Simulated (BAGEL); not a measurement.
# C2H4 (ethylene) at PBE0/def2-TZVP (density fitting with cc-pvqz-jkfit)

What is the energy change on altering one bond length of C2H4 (ethylene) at PBE0/def2-TZVP (density fitting with cc-pvqz-jkfit)? 

The calculation is run with BAGEL 1.2.2.

9 further runs of the same task are left out: 9 set aside as unsound or not needed.

**Experimental background.**

Ethylene is a planar molecule of D₂h symmetry, its two CH₂ groups joined by a σ and a π bond, and the spin–spin couplings map this framework. They were measured by ¹³C NMR on gaseous, doubly enriched ¹³C₂H₄ at room temperature and extrapolated to zero density. The one-bond couplings are ¹J(C,C) = 67.92 ± 0.02 Hz and ¹J(C,H) = 156.03 ± 0.02 Hz, and ²J(C,H) is −2.55 Hz [1]. Between protons the coupling is 2.53 Hz within a CH₂ group, 11.81 Hz cis and 19.18 Hz trans across the double bond, each ± 0.02 Hz [1]. The absolute shieldings of the isolated molecule, referenced to external liquid TMS, are 64.367 ± 0.003 ppm for ¹³C and 25.462 ± 0.002 ppm for ¹H [1].

The molecular symmetry divides the vibrations into infrared-active and infrared-inactive sets. Gas-phase fundamentals quoted from earlier work include the active modes ν₇ (CH₂ wag) at 949.3, ν₁₂ (CH₂ scissoring) at 1443.5, ν₁₁ (CH stretch) at 2988.7 and ν₉ (CH stretch) at 3105.5 cm⁻¹, and the inactive ν₈ at 943 and ν₃ (scissoring) at 1342 cm⁻¹ [4]. Anharmonicity is decisive for the CH stretches, whose harmonic wavenumbers lie higher by roughly 150 cm⁻¹.

Condensed surroundings move these bands unevenly. For ethylene held in a type I clathrate hydrate at 6 K, tentative assignments put ν₇ at 949.54, a component of ν₁₂ at 1434.79, ν₁₁ at 2974.33 and ν₉ at 3090.16 cm⁻¹ [4]. The wag is thus almost unmoved, while the CH stretches fall by 14–15 cm⁻¹. Bands tentatively given to ν₈ (937.25), ν₄ (1023.79), ν₆ (1222.66) and ν₃ (1338.13 cm⁻¹) also appear there [4], presumably because the water cage lowers the symmetry. Ethylene formed by adding hydrogen atoms to C₂H₂ ice at 10 K shows ν₇ at 956 and ν₁₂ at 1437 cm⁻¹ in reflection–absorption spectra [3]; the wag is here about 7 cm⁻¹ above its gas value.

Ethylene gas flowing in argon over activated carbon gave bands at 950, 1420, 2970 and 3129 cm⁻¹ [5]. The first agrees with ν₇. The others lie 19–24 cm⁻¹ from the nearest infrared-active gas-phase fundamentals listed here, possibly because they mark maxima of rotational envelopes, and are doubtful as band origins.

The π electrons give rise to the first strong absorption in the vacuum ultraviolet. At 1 mbar, ethylene gas shows a doublet with peaks at 172.8 and 174.1 nm [6], or 7.1–7.2 eV. The peaks stand on a continuum, and added argon shifts them to the red [6]. They fall where the π→3s Rydberg transition is known to begin, overlapping the broad π→π* band, so neither is a vertical π→π* energy.

Although it has no dipole moment, the neutral molecule binds a positron: resonant annihilation in low-pressure gas gives a binding energy of 20 ± 10 meV, the wide error bar reflecting additional uncertainties in the measurement [2].

Sources

[1] "Gas-Phase Studies of NMR Shielding and Indirect Spin–Spin Coupling in 13C-Enriched Ethane and Ethylene" (2024, doi:10.3390/molecules29184460)
[2] "Effect of chlorination on positron binding to hydrocarbons: experiment and theory" (2021, arXiv:2104.05338)
[3] "Formation of complex molecules in translucent clouds: Acetaldehyde, vinyl alcohol, ketene, and ethanol via nonenergetic processing of C2H2 ice" (2020, arXiv:2002.06971)
[4] "Infrared spectroscopy of clathrate hydrates for planetary science: the ethylene case" (2021, arXiv:2104.07107)
[5] "Ethylene Elimination Using Activated Carbons Obtained from Baru (Dipteryx alata vog.) Waste and Impregnated with Copper Oxide" (2024, doi:10.3390/molecules29122717)
[6] "Absorption spectroscopy of xenon and ethylene-noble gas mixtures at high pressure: Towards Bose-Einstein condensation of vacuum ultraviolet photons" (2016, arXiv:1608.00502)

The runs below aren't set against these values.

## 1. The molecule

C2H4: 6 atoms, total charge 0, spin state singlet. SMILES: `C=C`. Geometry: relaxed at PBE0-D4/def2-TZVP.

Bond lengths: C1–C2 1.323 Å, C1–H3 1.085 Å, C1–H4 1.085 Å, C2–H5 1.085 Å, C2–H6 1.085 Å. Angles: C1–C2–H5 121.7°, C1–C2–H6 121.7°, C2–C1–H3 121.7°, C2–C1–H4 121.7°, H5–C2–H6 116.7°, H3–C1–H4 116.7°.

## 2. The energy at PBE0/def2-TZVP (density fitting with cc-pvqz-jkfit)

File dft.json:

```json
{ "bagel" : [

{
  "title" : "molecule",
  "basis" : "def2-tzvp.json",
  "df_basis" : "cc-pvqz-jkfit",
  "angstrom" : true,
  "geometry" : [
    { "atom" : "C", "xyz" : [      -0.087440,      -0.639940,      -0.142820 ] },
    { "atom" : "C", "xyz" : [       0.087490,       0.639940,       0.142810 ] },
    { "atom" : "H", "xyz" : [       0.031980,      -1.412740,       0.608940 ] },
    { "atom" : "H", "xyz" : [      -0.357440,      -0.969100,      -1.140500 ] },
    { "atom" : "H", "xyz" : [      -0.032090,       1.412740,      -0.608910 ] },
    { "atom" : "H", "xyz" : [       0.357510,       0.969090,       1.140480 ] }
  ]
},

{
  "title" : "ks",
  "xc_func" : "pbe0"
},

{
  "title" : "print",
  "file" : "orbitals.molden",
  "orbitals" : true
}

]}
```

The basis set def2-TZVP is read from a file made from the Basis Set Exchange's data (not shown).

Launch:

```console
$ BAGEL_NUM_THREADS=1 BAGEL dft.json > dft.out
```

Standard output:

```text
* using 1 threads per process

  ===============================================================
  ===============================================================

  *** Geometry ***

  { "atom" : "C", "xyz" : [     -0.165238,     -1.209311,     -0.269891 ] },
  { "atom" : "C", "xyz" : [      0.165332,      1.209311,      0.269872 ] },
  { "atom" : "H", "xyz" : [      0.060433,     -2.669692,      1.150730 ] },
  { "atom" : "H", "xyz" : [     -0.675464,     -1.831334,     -2.155233 ] },
  { "atom" : "H", "xyz" : [     -0.060641,      2.669692,     -1.150673 ] },
  { "atom" : "H", "xyz" : [      0.675596,      1.831315,      2.155195 ] },

  Number of auxiliary basis functions:      416

  Since a DF basis is specified, we compute 2- and 3-index integrals:
    o Being stored without compression. Storage requirement is 0.025 GB

  Number of basis functions:       86
  Number of electrons      :       16

    * METHOD: MOLECULE                             0.16

  *** Kohn-Sham DFT ***

    * Removing 9012 points whose weight is below 1.00e-10
    * Grid points: 80424

  === Nuclear Repulsion ===
    33.4864174390

       - DIIS with orbital gradients will be used.

  === KS iteration (pbe0 / def2-tzvp.json) ===
      0        -60.02505909          0.17491472           0.17
      1        -67.98693254          0.12246281           0.17
      2        -72.59202682          0.14298257           0.17
      3        -77.92787477          0.05163720           0.20
      4        -78.34665649          0.02965089           0.19
      5        -78.49991759          0.00749225           0.18
      6        -78.51160600          0.00179260           0.17
      7        -78.51223070          0.00007072           0.18
      8        -78.51223057          0.00007428           0.17
      9        -78.51223166          0.00000304           0.17
     10        -78.51223166          0.00000009           0.17
     11        -78.51223166          0.00000001           0.17
     12        -78.51223166          0.00000000           0.18
    * SCF iteration converged.

    * Permanent dipole moment:
           (    0.000039,    -0.000004,    -0.000009) a.u.

    * METHOD: KS                                   2.63

    * METHOD: PRINT                                0.02

  ===============================================================
```

It took 2.9 s on 1 thread of Arm Neoverse V1, shared host; peak memory 0.33 GiB.

## 3. The distorted shape at the same level

File input.json:

```json
{ "bagel": [

{
  "title": "molecule",
  "basis": "def2-tzvp.json",
  "df_basis": "cc-pvqz-jkfit",
  "angstrom": true,
  "geometry": [
    { "atom": "C", "xyz": [   -0.051569,   -0.871761,    0.082677 ] },
    { "atom": "C", "xyz": [    0.123361,    0.408119,    0.368307 ] },
    { "atom": "H", "xyz": [    0.067851,   -1.644561,    0.834437 ] },
    { "atom": "H", "xyz": [   -0.321569,   -1.200921,   -0.915003 ] },
    { "atom": "H", "xyz": [   -0.032090,    1.412740,   -0.608910 ] },
    { "atom": "H", "xyz": [    0.393381,    0.737269,    1.365977 ] }
  ]
},
{
  "title": "ks",
  "xc_func": "pbe0"
},
{
  "title": "print",
  "file": "orbitals.molden",
  "orbitals": true
}

]}
```

The basis set def2-TZVP is read from a file made from the Basis Set Exchange's data (not shown).

Launch:

```console
$ BAGEL_NUM_THREADS=1 BAGEL input.json > input.out
```

Standard output:

```text
* using 1 threads per process

  ===============================================================
  ===============================================================

  *** Geometry ***

  { "atom" : "C", "xyz" : [     -0.097451,     -1.647390,      0.156237 ] },
  { "atom" : "C", "xyz" : [      0.233119,      0.771233,      0.695999 ] },
  { "atom" : "H", "xyz" : [      0.128220,     -3.107770,      1.576857 ] },
  { "atom" : "H", "xyz" : [     -0.607677,     -2.269412,     -1.729105 ] },
  { "atom" : "H", "xyz" : [     -0.060641,      2.669692,     -1.150673 ] },
  { "atom" : "H", "xyz" : [      0.743382,      1.393236,      2.581322 ] },

  Number of auxiliary basis functions:      416

  Since a DF basis is specified, we compute 2- and 3-index integrals:
    o Being stored without compression. Storage requirement is 0.025 GB

  Number of basis functions:       86
  Number of electrons      :       16

    * METHOD: MOLECULE                             0.16

  *** Kohn-Sham DFT ***

    * Removing 8642 points whose weight is below 1.00e-10
    * Grid points: 80794

  === Nuclear Repulsion ===
    32.5645350186

       - DIIS with orbital gradients will be used.

  === KS iteration (pbe0 / def2-tzvp.json) ===
      0        -59.89312756          0.17268833           0.17
      1        -67.30203960          0.12074214           0.17
      2        -70.81353934          0.15039473           0.17
      3        -77.32275460          0.06686909           0.17
      4        -77.81207562          0.05464471           0.17
      5        -78.32822508          0.02663019           0.17
      6        -78.44349593          0.01145469           0.17
      7        -78.47264785          0.00171938           0.17
      8        -78.47315978          0.00036799           0.17
      9        -78.47318493          0.00007653           0.18
     10        -78.47318597          0.00001424           0.17
     11        -78.47318601          0.00000180           0.18
     12        -78.47318601          0.00000028           0.18
     13        -78.47318601          0.00000005           0.17
     14        -78.47318601          0.00000001           0.17
     15        -78.47318601          0.00000000           0.18
    * SCF iteration converged.

    * Permanent dipole moment:
           (   -0.005200,     0.081173,    -0.048984) a.u.

    * METHOD: KS                                   3.13

    * METHOD: PRINT                                0.02

  ===============================================================
```

Run time: 3.6 s. Hardware: 1 thread of Arm Neoverse V1, shared host; peak memory 0.33 GiB.

## 4. Summary of results

At PBE0/def2-TZVP (density fitting with cc-pvqz-jkfit):

```
                                                         quantity         value
                                        first shape: total energy  -78.51223 Eh
                                       first shape: dipole moment        0.00 D
                                         first shape: HOMO energy      -7.90 eV
                                         first shape: LUMO energy       0.14 eV
                                       first shape: HOMO–LUMO gap       8.04 eV
                                    distorted shape: total energy  -78.47319 Eh
                                   distorted shape: dipole moment        0.24 D
                                     distorted shape: HOMO energy      -7.98 eV
                                     distorted shape: LUMO energy       0.12 eV
                                   distorted shape: HOMO–LUMO gap       8.10 eV
energy change with the C2–H5 bond stretched from 1.085 to 1.410 Å      1.062 eV
```

With the C2–H5 bond stretched from 1.085 to 1.410 Å the energy rises by 1.06 eV (103 kJ/mol).
